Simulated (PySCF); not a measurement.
## Working out the ionisation energy of Si

Si [Ne] 3s2 3p2 (3P) → Si⁺ [Ne] 3s2 3p1 (2P). All numbers are calculated (PySCF 2.14, the non-relativistic Hamiltonian (point nucleus), in def2-QZVPPD (10s6p5d2f1g, 76 functions)). Frozen: 1s2. Energies in hartree (1 hartree = 27.21139 eV):

| part | Si (lower) | Si⁺ (upper) |
| --- | --- | --- |
| UHF | -288.858733 | -288.578085 |
| CCSD correlation | -0.255215 | -0.238863 |
| (T) | -0.004929 | -0.003389 |

Problem. What does Hartree-Fock give?

Solution. (-288.578085) − (-288.858733) = 0.280648 hartree = 7.637 eV.

Problem. What do CCSD and CCSD(T) give?

Solution. The CCSD correlation energies differ by 0.016352 hartree = 0.445 eV and the triples by 0.001540 hartree = 0.042 eV, so CCSD gives 8.082 eV and CCSD(T) 8.124 eV.

Measured between the centres of the two terms (NIST): 8.157 eV, so CCSD(T) (valence and next inner shell) is off by -0.033 eV.

What remains against the reference includes basis incompleteness, the frozen core and higher excitations.
